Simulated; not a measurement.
With PBE in a plane-wave PAW code, IrO₂ in the rutile structure (P4_2/mnm) relaxes to a = 4.528 Å, c = 3.181 Å. Ir has 6 nearest neighbours from 1.98 Å (octahedral); O has 3 nearest neighbours from 1.98 Å (trigonal planar). Against the elements it lies at -0.78 eV/atom, with no fitted shifts.

Electronic character: metallic (no gap). Gap from PBE with spin–orbit coupling: none (metallic).

The bulk modulus is 2610 kbar. The relaxed-ion elastic constants in GPa are C11 = 308, C12 = 248, C13 = 189, C33 = 605, C44 = 109, C66 = 210. The elastic constants imply a Debye temperature near 452 K. The highest mode at Γ lies at 21.29 THz. Bader charges are Ir +1.75, O -0.88 e.

Measured, for comparison: a (Å) 4.505 [room temperature; as given in Zenji Hiroi, Progress in Solid State Chemistry (2015), arXiv:1503.02262] against 4.528; c (Å) 3.159 [room temperature; as given in Zenji Hiroi, Progress in Solid State Chemistry (2015), arXiv:1503.02262] against 3.181; ΔH_f (eV/atom) -0.84 [room temperature; 298 K; sources disagree; as given in arXiv:1811.08952] against -0.78. The calculation is for a static lattice.

The cell was relaxed with PBE under the symmetry of its start; of distortions, only those at the zone centre were tested. The run is not spin-polarised. As this level gives no gap, shear constants depend on the k-mesh and smearing (Fermi–Dirac, 0.1 eV here). As this level gives no gap, phonon frequencies hold no LO–TO term and depend on the k-mesh and smearing (Fermi–Dirac, 0.1 eV here). The references are the lowest solids computed at this level, not always the standard phases (solids in place of the gases). Spin–orbit coupling is left out wherever it is not named.

Potentials: the later of the program's two PAW sets.
